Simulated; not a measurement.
# AlB+ (quartet): correlated methods under varied settings

Aim: run AlB+ (quartet) at one geometry under a spread of methods and options, and see what each costs and gives.

Method: the settings change from run to run; program: unnamed code, Gaussian basis.

17 further runs of the same task are left out: 2 for a known fault of the program, 5 that didn't finish, 10 set aside as unsound or not needed.

## Step 1: What is computed

The geometry is a PBE0/def2-TZVP stationary point (not a proven minimum) of the parent state, kept for this charge and spin.

2 atoms, charge 1, spin multiplicity 4.

Atoms are counted from 1 here; the program's logs count them from 0.

Bond lengths: B1–Al2 2.023 Å.

## Step 2: FCI/STO-3G

Contents of in.yaml:

```yaml
crystal:
  periodic: [false, false, false]
  atoms:
    - {symbol: B, position_ang: [0.000000, 0.000000, 0.000000]}
    - {symbol: Al, position_ang: [0.000000, 0.000000, 2.023407]}
basis:
  gaussian: {orbitals: STO-3G}
total_charge: 1
magnetization: {spin_polarized: false, initial_magnetization: 3}
correlation: {method: fci, electrons: outside_noble_gas}
```

Launch:

```sh
> dft run in.yaml --threads 1 --pin off --events-out ev --progress --plain --max-ram 2393MiB
```

Output:

```text
Functional definition: HF
  name "HF"
  cite "Fock, Z. Phys. 61, 126 (1930) doi:10.1007/BF01340294"
  parent pbe
  exchange = exact_x
  correlation = 0
221 factors; integrals over basis functions are off by at most 3.1e-8 eV
mean field evaluation 1: about -7152.4151 eV, gradient 1.6e1 eV
mean field evaluation 2: about -7152.4204 eV, gradient 1.6e1 eV
mean field evaluation 4: about -7155.1076 eV, gradient 2.5e0 eV
mean field evaluation 8: about -7155.8242 eV, gradient 6.5e-1 eV
mean field evaluation 16: about -7155.8408 eV, gradient 5.3e-7 eV
mean field evaluation 32: about -7155.8408 eV, gradient 3.6e-2 eV
mean field evaluation 64: about -7155.0115 eV, gradient 6.5e0 eV
mean field evaluation 96: about -7155.8028 eV, gradient 1.0e0 eV
mean field evaluation 128: about -7155.8408 eV, gradient 5.6e-5 eV
mean field -7157.11781418 eV, -263.0192284024 hartree, gradient 6.0e-6 eV, S^2 3.750000; 9 other end points of the search recorded, 0 dependent functions left out
mean field evaluation 160: about -7156.6671 eV, gradient 1.2e0 eV
determinant -7157.11781418 eV, -263.0192284024 hartree, with singles and doubles -7158.22762298 eV, -263.0600131237 hartree
determinant -7155.84082176 eV, -262.9722997967 hartree, with singles and doubles -7157.51569699 eV, -263.0338503258 hartree
6 core orbitals not correlated: weight in the atoms' cores, before any rotation towards them, 1.000 or more for the frozen orbitals, at most 0.000 for the correlated occupied ones
reference -7157.11781418 eV, -263.0192284024 hartree; 4, 1 occupied and 4, 7 virtual orbitals, 221 factors
state -7158.27183834 eV, -263.0616380082 hartree
Total energy: -7158.27183834 eV, -263.0616380082 hartree
```

It took 0.33 s on 1 thread of Intel Xeon Platinum 8488C, shared host.

From the report: 140 determinants, symmetry B2.

## Step 3: MRCISD+Q(relaxed)(3,6)/cc-pVDZ

Contents of in.yaml:

```yaml
crystal:
  periodic: [false, false, false]
  atoms:
    - {symbol: B, position_ang: [0.000000, 0.000000, 0.000000]}
    - {symbol: Al, position_ang: [0.000000, 0.000000, 2.023407]}
basis:
  gaussian: {orbitals: cc-pVDZ}
total_charge: 1
magnetization: {spin_polarized: false, initial_magnetization: 3}
correlation: {method: fic_mrcisd_q_relaxed, electrons: outside_noble_gas, active_space: {window: {electrons: 3, orbitals: 6}}}
scf: {lower_state_search: off}
```

Same command.

Output:

```text
Functional definition: HF
  name "HF"
  cite "Fock, Z. Phys. 61, 126 (1930) doi:10.1007/BF01340294"
  parent pbe
  exchange = exact_x
  correlation = 0
these checks for a lower state are left out or cut short: stability, starts, cluster_reference, orbital_swaps, neighbouring_geometries, increment
315 factors; integrals over basis functions are off by at most 8.9e-4 eV
mean field evaluation 1: about -7240.7176 eV, gradient 9.3e0 eV
mean field evaluation 2: about -7240.8453 eV, gradient 9.1e0 eV
mean field evaluation 4: about -7241.7221 eV, gradient 1.4e0 eV
mean field evaluation 8: about -7241.8188 eV, gradient 3.1e-1 eV
mean field evaluation 16: about -7241.8244 eV, gradient 3.5e-2 eV
mean field evaluation 32: about -7241.8245 eV, gradient 9.9e-6 eV
mean field -7241.82451960 eV, -266.1321424103 hartree, gradient 9.9e-6 eV, S^2 3.750000; 0 other end points of the search recorded, 0 dependent functions left out
reference -7241.82451960 eV, -266.1321424103 hartree; 10, 7 occupied and 22, 25 virtual orbitals, 315 factors
state -7243.08177578 eV, -266.1783457227 hartree
contracted CI cycle   1: correlation -0.00000000 eV, -0.0000000000 hartree, residual 7.73e0 eV
contracted CI cycle   2: correlation -1.62296623 eV, -0.0596429088 hartree, residual 1.89e0 eV
contracted CI cycle   3: correlation -1.74119231 eV, -0.0639876373 hartree, residual 7.45e-1 eV
contracted CI cycle   4: correlation -1.76069365 eV, -0.0647042981 hartree, residual 3.30e-1 eV
contracted CI cycle   5: correlation -1.76461194 eV, -0.0648482926 hartree, residual 1.39e-1 eV
contracted CI cycle   6: correlation -1.76526660 eV, -0.0648723509 hartree, residual 5.48e-2 eV
contracted CI cycle   7: correlation -1.76537818 eV, -0.0648764514 hartree, residual 2.59e-2 eV
contracted CI cycle   8: correlation -1.76540214 eV, -0.0648773320 hartree, residual 1.18e-2 eV
contracted CI cycle   9: correlation -1.76540737 eV, -0.0648775242 hartree, residual 5.74e-3 eV
contracted CI cycle  10: correlation -1.76540860 eV, -0.0648775694 hartree, residual 2.63e-3 eV
contracted CI cycle  11: correlation -1.76540887 eV, -0.0648775794 hartree, residual 1.17e-3 eV
contracted CI cycle  12: correlation -1.76540892 eV, -0.0648775811 hartree, residual 4.90e-4 eV
state -7243.08177578 eV, -266.1783457227 hartree; corrected -7244.97262620 eV, -266.2478331941 hartree
Total energy: -7244.97262620 eV, -266.2478331941 hartree
Checks for a lower state left out: stability, starts, cluster_reference, orbital_swaps, neighbouring_geometries, increment
```

Wall time 1.4 s (1 thread of Intel Xeon Platinum 8488C, shared host).

From the report: 12 determinants; active occupations 1.00, 0.99, 0.99, 0.01, 0.01, 0.00.

## Step 4: CCSD on UHF/cc-pVTZ-DK

Contents of in.yaml:

```yaml
crystal:
  periodic: [false, false, false]
  atoms:
    - {symbol: B, position_ang: [0.000000, 0.000000, 0.000000]}
    - {symbol: Al, position_ang: [0.000000, 0.000000, 2.023407]}
basis:
  gaussian: {orbitals: cc-pVTZ-DK}
total_charge: 1
magnetization: {spin_polarized: true, initial_magnetization: 3}
correlation: {method: ccsd, electrons: valence}
scf: {omitted_lower_state_checks: [cluster_reference]}
```

Same command.

Output:

```text
Functional definition: HF
  name "HF"
  cite "Fock, Z. Phys. 61, 126 (1930) doi:10.1007/BF01340294"
  parent pbe
  exchange = exact_x
  correlation = 0
these checks for a lower state are left out or cut short: cluster_reference
402 factors; integrals over basis functions are off by at most 1.1e-3 eV
mean field evaluation 1: about -7253.1910 eV, gradient 1.0e1 eV
mean field evaluation 2: about -7253.1992 eV, gradient 1.0e1 eV
mean field evaluation 4: about -7254.3257 eV, gradient 1.8e0 eV
mean field evaluation 8: about -7254.5210 eV, gradient 1.9e-1 eV
mean field evaluation 16: about -7254.6001 eV, gradient 6.7e-1 eV
mean field evaluation 32: about -7255.2726 eV, gradient 1.6e-1 eV
mean field evaluation 64: about -7255.1592 eV, gradient 1.0e0 eV
mean field -7255.27083569 eV, -266.6262854124 hartree, gradient 1.5e-6 eV, S^2 3.758476; 8 other end points of the search recorded, 0 dependent functions left out
6 core orbitals not correlated: weight in the atoms' cores, before any rotation towards them, 1.000 or more for the frozen orbitals, at most 0.000 for the correlated occupied ones
reference -7255.27083569 eV, -266.6262854124 hartree; 4, 1 occupied and 54, 57 virtual orbitals, 402 factors
second order -1.63853457 eV of doubles, -0.00000000 eV of singles
cycle   1  -1.96178530 eV  change   -3.2e-1 eV  update   5.7e-2
cycle   2  -2.13095311 eV  change   -1.7e-1 eV  update   2.9e-2
cycle   3  -2.15350107 eV  change   -2.3e-2 eV  update   1.3e-2
cycle   4  -2.15796025 eV  change   -4.5e-3 eV  update   5.2e-3
cycle   5  -2.15955931 eV  change   -1.6e-3 eV  update   2.5e-3
cycle   6  -2.15927408 eV  change    2.9e-4 eV  update   8.7e-4
cycle   7  -2.15965344 eV  change   -3.8e-4 eV  update   3.0e-4
cycle   8  -2.15955282 eV  change    1.0e-4 eV  update   1.0e-4
cycle   9  -2.15954021 eV  change    1.3e-5 eV  update   3.4e-5
cycle  10  -2.15955711 eV  change   -1.7e-5 eV  update   1.0e-5
cycle  11  -2.15955906 eV  change   -2.0e-6 eV  update   3.8e-6
Total energy: -7257.43039475 eV, -266.7056477442 hartree
Relativity: scalar
Checks for a lower state left out: cluster_reference
```

Wall time 2.6 s (1 thread of Intel Xeon Platinum 8488C, shared host).

From the report: ⟨S²⟩ of the determinant 3.758 (pure quartet: 3.75); correlation -2.1596 eV; T1 0.033; largest double amplitude 0.07.

## Step 5: CASSCF(5,9)/def2-mTZVP

Contents of in.yaml:

```yaml
crystal:
  periodic: [false, false, false]
  atoms:
    - {symbol: B, position_ang: [0.000000, 0.000000, 0.000000]}
    - {symbol: Al, position_ang: [0.000000, 0.000000, 2.023407]}
basis:
  gaussian: {orbitals: def2-mTZVP}
total_charge: 1
magnetization: {spin_polarized: false, initial_magnetization: 3}
correlation: {active_space: {window: {electrons: 5, orbitals: 9}, states: [{multiplicity: 4, weights: [1, 1]}], root: 0}}
accuracy: high
scf: {lower_state_search: light}
output: {forces: true}
```

Launched as before.

Output:

```text
Functional definition: HF
  name "HF"
  cite "Fock, Z. Phys. 61, 126 (1930) doi:10.1007/BF01340294"
  parent pbe
  exchange = exact_x
  correlation = 0
693 factors; integrals over basis functions are off by at most 3.8e-9 eV
mean field evaluation 1: about -7240.5328 eV, gradient 1.2e1 eV
mean field evaluation 2: about -7240.6042 eV, gradient 1.2e1 eV
mean field evaluation 4: about -7241.7071 eV, gradient 1.9e0 eV
mean field evaluation 8: about -7241.8217 eV, gradient 4.3e-1 eV
mean field evaluation 16: about -7241.8324 eV, gradient 4.3e-2 eV
mean field evaluation 32: about -7241.8326 eV, gradient 1.0e-6 eV
mean field evaluation 64: about -7242.9541 eV, gradient 1.2e-8 eV
mean field evaluation 96: about -7242.9541 eV, gradient 1.3e-6 eV
mean field evaluation 128: about -7240.1133 eV, gradient 1.1e1 eV
mean field -7242.95413177 eV, -266.1736548921 hartree, gradient 1.4e-8 eV, S^2 3.750000; 10 other end points of the search recorded, 0 dependent functions left out
reference -7242.95413177 eV, -266.1736548921 hartree; 10, 7 occupied and 31, 34 virtual orbitals, 693 factors
state -7244.11357820 eV, -266.2162637623 hartree
state -7244.11357820 eV, -266.2162637623 hartree
the calculation of the forces begins
Total energy: -7244.11357820 eV, -266.2162637623 hartree
Atom 0 at     0.000000     0.000000     0.000000 Å, force    -0.000000    -0.000000    -0.935841 eV/Å
Atom 1 at     0.000000     0.000000     2.023407 Å, force     0.000000     0.000000     0.935841 eV/Å
Dipole moment:     0.000000     0.000000     0.214319 e Å
```

It took 8.5 s on 1 thread of Intel Xeon Platinum 8488C, shared host.

From the report: 1,134 determinants; active occupations (of the averaged states) 1.93, 1.00, 0.99, 0.50, 0.50, 0.02, 0.02, 0.02, 0.00.

## Step 6: CISD/cc-pVDZ

Contents of in.yaml:

```yaml
crystal:
  periodic: [false, false, false]
  atoms:
    - {symbol: B, position_ang: [0.000000, 0.000000, 0.000000]}
    - {symbol: Al, position_ang: [0.000000, 0.000000, 2.023407]}
basis:
  gaussian: {orbitals: cc-pVDZ}
total_charge: 1
magnetization: {spin_polarized: false, initial_magnetization: 3}
correlation: {active_space: {ras: {orbitals: [1, 3, 22], electrons: 5, max_holes: 2, max_particles: 2}, fixed_orbitals: true}}
scf: {lower_state_search: off}
output: {forces: true}
```

Same command.

Output:

```text
Functional definition: HF
  name "HF"
  cite "Fock, Z. Phys. 61, 126 (1930) doi:10.1007/BF01340294"
  parent pbe
  exchange = exact_x
  correlation = 0
these checks for a lower state are left out or cut short: starts, cluster_reference, orbital_swaps, neighbouring_geometries, increment
315 factors; integrals over basis functions are off by at most 8.9e-4 eV
mean field evaluation 1: about -7240.7176 eV, gradient 9.3e0 eV
mean field evaluation 2: about -7240.8453 eV, gradient 9.1e0 eV
mean field evaluation 4: about -7241.7221 eV, gradient 1.4e0 eV
mean field evaluation 8: about -7241.8188 eV, gradient 3.1e-1 eV
mean field evaluation 16: about -7241.8244 eV, gradient 3.5e-2 eV
mean field evaluation 32: about -7241.9209 eV, gradient 8.2e-1 eV
mean field -7242.91280525 eV, -266.1721361702 hartree, gradient 1.2e-6 eV, S^2 3.750000; 2 other end points of the search recorded, 0 dependent functions left out
reference -7242.91280525 eV, -266.1721361702 hartree; 10, 7 occupied and 22, 25 virtual orbitals, 315 factors
state -7244.82849826 eV, -266.2425365899 hartree
the calculation of the forces begins
Total energy: -7244.82849826 eV, -266.2425365899 hartree
Atom 0 at     0.000000     0.000000     0.000000 Å, force     0.000000    -0.000000    -0.905118 eV/Å
Atom 1 at     0.000000     0.000000     2.023407 Å, force    -0.000000     0.000000     0.905118 eV/Å
Dipole moment:    -0.000000     0.000000     0.245045 e Å
Checks for a lower state left out: starts, cluster_reference, orbital_swaps, neighbouring_geometries, increment
```

It took 1.2 s on 1 thread of Intel Xeon Platinum 8488C, shared host.

From the report: 3,930 determinants.

## Step 7: CASSCF(9,6)/cc-pVDZ

Contents of in.yaml:

```yaml
crystal:
  periodic: [false, false, false]
  atoms:
    - {symbol: B, position_ang: [0.000000, 0.000000, 0.000000]}
    - {symbol: Al, position_ang: [0.000000, 0.000000, 2.023407]}
basis:
  gaussian: {orbitals: cc-pVDZ}
total_charge: 1
magnetization: {spin_polarized: false, initial_magnetization: 3}
correlation: {active_space: {window: {electrons: 9, orbitals: 6}}}
scf: {lower_state_search: off}
```

The command is unchanged.

Output:

```text
Functional definition: HF
  name "HF"
  cite "Fock, Z. Phys. 61, 126 (1930) doi:10.1007/BF01340294"
  parent pbe
  exchange = exact_x
  correlation = 0
these checks for a lower state are left out or cut short: stability, starts, cluster_reference, orbital_swaps, neighbouring_geometries, increment
315 factors; integrals over basis functions are off by at most 8.9e-4 eV
mean field evaluation 1: about -7240.7176 eV, gradient 9.3e0 eV
mean field evaluation 2: about -7240.8453 eV, gradient 9.1e0 eV
mean field evaluation 4: about -7241.7221 eV, gradient 1.4e0 eV
mean field evaluation 8: about -7241.8188 eV, gradient 3.1e-1 eV
mean field evaluation 16: about -7241.8244 eV, gradient 3.5e-2 eV
mean field -7241.82451960 eV, -266.1321424103 hartree, gradient 9.9e-6 eV, S^2 3.750000; 0 other end points of the search recorded, 0 dependent functions left out
reference -7241.82451960 eV, -266.1321424103 hartree; 10, 7 occupied and 22, 25 virtual orbitals, 315 factors
state -7242.91337645 eV, -266.1721571614 hartree
Total energy: -7242.91337645 eV, -266.1721571614 hartree
Checks for a lower state left out: stability, starts, cluster_reference, orbital_swaps, neighbouring_geometries, increment
```

Run time: 0.45 s. Hardware: 1 thread of Intel Xeon Platinum 8488C, shared host.

From the report: 20 determinants; active occupations 2.00, 2.00, 2.00, 1.00, 1.00, 1.00.

## Step 8: CCSD/def2-SVP

Contents of in.yaml:

```yaml
crystal:
  periodic: [false, false, false]
  atoms:
    - {symbol: B, position_ang: [0.000000, 0.000000, 0.000000]}
    - {symbol: Al, position_ang: [0.000000, 0.000000, 2.023407]}
basis:
  gaussian: {orbitals: def2-SVP}
total_charge: 1
magnetization: {spin_polarized: true, initial_magnetization: 3}
hamiltonian: {xc: {name: r2SCAN}}
correlation: {method: ccsd, electrons: outside_noble_gas, diis_vectors: 12}
```

The command is unchanged.

Output:

```text
Functional definition: r2SCAN
  name "r2SCAN"
  cite "Furness, Kaplan, Ning, Perdew & Sun, J. Phys. Chem. Lett. 11, 8208 (2020) doi:10.1021/acs.jpclett.0c02405"
  cite "Furness, Kaplan, Ning, Perdew & Sun, J. Phys. Chem. Lett. 11, 9248 (2020) doi:10.1021/acs.jpclett.0c03077"
  parent r2scan
  parameter k0 = 0.174
  parameter k1 = 0.065
  parameter a1 = 4.9479
  exchange = r2scan_x(k0 = k0, k1 = k1, a1 = a1)
  correlation = r2scan_c
302 factors; integrals over basis functions are off by at most 1.1e-3 eV
mean field evaluation 1: about -7246.9597 eV, gradient 2.5e1 eV
mean field evaluation 2: about -7246.9551 eV, gradient 2.5e1 eV
mean field evaluation 4: about -7254.5457 eV, gradient 4.5e0 eV
mean field evaluation 8: about -7254.9986 eV, gradient 1.8e-1 eV
mean field evaluation 16: about -7254.9990 eV, gradient 1.5e-5 eV
mean field evaluation 32: about -7255.1188 eV, gradient 1.8e-1 eV
mean field evaluation 64: about -7254.9916 eV, gradient 3.4e0 eV
mean field evaluation 96: about -7255.1213 eV, gradient 8.6e-2 eV
mean field evaluation 128: about -7240.9792 eV, gradient 6.1e0 eV
mean field evaluation 160: about -7250.1724 eV, gradient 7.8e0 eV
mean field -7255.12320366 eV, -266.6208600353 hartree, gradient 1.1e-6 eV, S^2 3.753017; 12 other end points of the search recorded, 0 dependent functions left out
6 core orbitals not correlated: weight in the atoms' cores, before any rotation towards them, 1.000 or more for the frozen orbitals, at most 0.000 for the correlated occupied ones
reference -7239.92149646 eV, -266.0622075997 hartree; 4, 1 occupied and 22, 25 virtual orbitals, 302 factors
second order -1.46723410 eV of doubles, -0.08249031 eV of singles
cycle   1  -1.84799892 eV  change   -3.0e-1 eV  update   5.0e-2
cycle   2  -1.97364914 eV  change   -1.3e-1 eV  update   2.1e-2
cycle   3  -1.98490664 eV  change   -1.1e-2 eV  update   7.2e-3
cycle   4  -1.98747268 eV  change   -2.6e-3 eV  update   3.0e-3
cycle   5  -1.98800811 eV  change   -5.4e-4 eV  update   1.3e-3
cycle   6  -1.98801391 eV  change   -5.8e-6 eV  update   5.0e-4
cycle   7  -1.98820736 eV  change   -1.9e-4 eV  update   2.0e-4
cycle   8  -1.98813895 eV  change    6.8e-5 eV  update   6.7e-5
cycle   9  -1.98815676 eV  change   -1.8e-5 eV  update   1.9e-5
cycle  10  -1.98816010 eV  change   -3.3e-6 eV  update   6.5e-6
cycle  11  -1.98815763 eV  change    2.5e-6 eV  update   2.3e-6
Total energy: -7241.90965408 eV, -266.1352710449 hartree
```

Run time: 9 s. Hardware: 1 thread of Intel Xeon Platinum 8488C, shared host.

From the report: ⟨S²⟩ of the determinant 3.753 (pure quartet: 3.75); correlation -1.9882 eV; T1 0.018; largest double amplitude 0.08. The orbitals are Kohn-Sham ones, so correlation energy and T1 don't compare with those on Hartree-Fock orbitals.

## Step 9: MP2 on ROHF/STO-3G

Contents of in.yaml:

```yaml
crystal:
  periodic: [false, false, false]
  atoms:
    - {symbol: B, position_ang: [0.000000, 0.000000, 0.000000]}
    - {symbol: Al, position_ang: [0.000000, 0.000000, 2.023407]}
basis:
  gaussian: {orbitals: STO-3G}
total_charge: 1
magnetization: {spin_polarized: false, initial_magnetization: 3}
correlation: {method: mp2, electrons: outside_noble_gas}
output: {forces: true}
```

The command is unchanged.

Output:

```text
Functional definition: HF
  name "HF"
  cite "Fock, Z. Phys. 61, 126 (1930) doi:10.1007/BF01340294"
  parent pbe
  exchange = exact_x
  correlation = 0
153 factors; integrals over basis functions are off by at most 1.6e-4 eV
mean field evaluation 1: about -7152.4147 eV, gradient 1.6e1 eV
mean field evaluation 2: about -7152.4205 eV, gradient 1.6e1 eV
mean field evaluation 4: about -7155.1076 eV, gradient 2.5e0 eV
mean field evaluation 8: about -7155.8240 eV, gradient 6.5e-1 eV
mean field evaluation 16: about -7155.8929 eV, gradient 5.4e-1 eV
mean field evaluation 32: about -7155.8408 eV, gradient 1.9e-5 eV
mean field evaluation 64: about -7155.8413 eV, gradient 8.2e-2 eV
mean field evaluation 96: about -7155.8408 eV, gradient 8.4e-3 eV
mean field evaluation 128: about -7157.1177 eV, gradient 5.4e-6 eV
mean field -7157.11771767 eV, -263.0192248557 hartree, gradient 5.4e-6 eV, S^2 3.750000; 9 other end points of the search recorded, 0 dependent functions left out
mean field evaluation 160: about -7157.2187 eV, gradient 3.2e-1 eV
6 core orbitals not correlated: weight in the atoms' cores, before any rotation towards them, 0.999 or more for the frozen orbitals, at most 0.000 for the correlated occupied ones
reference -7157.11771767 eV, -263.0192248557 hartree; 4, 1 occupied and 4, 7 virtual orbitals, 153 factors
second order -0.60295081 eV of doubles, -0.04556849 eV of singles
the calculation of the forces begins
Total energy: -7157.76623697 eV, -263.0430575004 hartree
Atom 0 at     0.000000     0.000000     0.000000 Å, force     0.000000    -0.000000     0.537214 eV/Å
Atom 1 at     0.000000     0.000000     2.023407 Å, force    -0.000000     0.000000    -0.537214 eV/Å
Dipole moment:     0.000000    -0.000000     0.401031 e Å
```

It took 0.3 s on 1 thread of Intel Xeon Platinum 8488C, shared host.

[end of part 1 of 2]
